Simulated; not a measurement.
# Property card for Pd

Pd:
```
Pd
1.0
    0.00000     1.93741     1.93741
    1.93741     0.00000     1.93741
    1.93741     1.93741     0.00000
Pd
1
Cartesian
  0.00000   0.00000   0.00000
```

Space group Fm-3m (No. 225), fcc (Cu type); conventional cell a = b = c = 3.8748 Å, α = β = γ = 90.00°.

Method: DFT-PBEsol with PAW potentials. Geometry: relaxed at this level of theory. Other levels are named where they apply.

Cell and energy:

Volume per atom: 14.54 Å³
Density: 12.15 g/cm³

Electronic structure:

* **Electronic character**: metallic (no gap)
* **Density of states at the Fermi level**: 2.5 states/eV per atom (mean over ±0.08 eV)
* **Gap with spin–orbit coupling**: none (metallic)

Magnetism:

- Magnetic order = non-magnetic (starting moments vanished)

Mechanics:

* **Bulk modulus (Birch–Murnaghan fit)**: 205 GPa
* **Pressure derivative B′**: 5.4
* **Elastic constants (relaxed ions, GPa)**: C11 = 250, C12 = 183, C44 = 87.8
* **Mechanical stability**: stable (all eigenvalues of C positive)
* **Hill bulk and shear moduli**: 205 and 59.4 GPa
* **Young's modulus**: 163 GPa
* **Poisson's ratio**: 0.37
* **Debye temperature from the elastic constants**: 304 K

Measured values beside these (the calculation is for a static lattice, so differences also hold thermal and zero-point effects unless the basis says static lattice):

| quantity | measured | PBEsol | basis and source |
|---|---|---|---|
| a (Å) | 3.876 | 3.875 | static lattice; 0 K; static lattice: zero-point anharmonic expansion removed; as given in Daniel Mejia-Rodriguez, S. B. Trickey, Physical review. B. (2018), arXiv:1807.09216 |
| B₀ (GPa) | 195 | 205 | static lattice; 0 K; zero-point energy and finite temperature contributions removed; as given in Vázquez-Parga, Fernández-Martínez, Viñes, J. Chem. Theory Comput. (2023), doi:10.1021/acs.jctc.3c00612 |
| C11 (GPa) | 234 | 250 | 0 K or low temperature; 0 K; extrapolated to 0 K; zero-point effects included; as given in Cristiano Malica, Andrea Dal Corso, Journal of Physics Condensed Matter (2021), arXiv:2109.00459 |
| C12 (GPa) | 176 | 183 | 0 K or low temperature; 0 K; extrapolated to 0 K; zero-point effects included; as given in Cristiano Malica, Andrea Dal Corso, Journal of Physics Condensed Matter (2021), arXiv:2109.00459 |
| C44 (GPa) | 71.2 | 87.8 | 0 K or low temperature; 0 K; extrapolated to 0 K; zero-point effects included; as given in Cristiano Malica, Andrea Dal Corso, Journal of Physics Condensed Matter (2021), arXiv:2109.00459 |

Symmetry was held in the PBEsol relaxation. The workflow began spin-polarised and lost its moments. The cell computed holds one magnetic atom, so no antiferromagnetic order was within reach. As this level gives no gap, shear constants depend on the k-mesh and smearing (Fermi–Dirac, 0.1 eV here). On the denser mesh and wider smearing of the elastic run this cell carries a stress of 0.4 GPa. Scalar-relativistic: spin–orbit coupling is off unless named, which matters more the heavier the elements.

Potentials: the earlier of the program's two PAW sets. The files were generated under PBE; for other functionals the program regenerates the frozen cores, and for LDA and PBEsol the local potential too.
